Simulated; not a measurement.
Rock-salt BaSe was calculated with Hartree–Fock (plane waves, PAW).

Numerical settings: plane-wave cutoff 460 eV, 8×8×8 k mesh, Fermi–Dirac smearing 0.01 eV, scalar-relativistic PAW data made under PBE.

Response to compression and expansion:

| V (Å³/atom) | P (GPa) | direct gap at Γ (eV) | smallest gap on the k mesh (eV) |
|---|---|---|---|
| 38.644 | 1.88 | 9.571 | 8.531 |
| 39.779 | 0.75 | 9.400 | 8.552 |
| 40.678 | -0.02 | 9.271 | 8.565 |
| 41.695 | -0.79 | 9.131 | 8.576 |
| 42.712 | -1.47 | 8.997 | 8.583 |

The fundamental gap (8.56 eV at the equilibrium volume, on the SCF mesh) lies elsewhere than Γ–Γ.

Measured, for comparison: band gap 3.42 eV (2 K, zero-point motion not removed, indirect Γ–X, single crystal, as cited; as tabulated in Sobolev et al. (2017), doi:10.1007/s10812-017-0427-1).

Note: the cell is over a tenth larger than the published one: the level's own overestimate first of all, though another phase or state, or a fault of the published cell, is possible.

Spin–orbit coupling is not included.
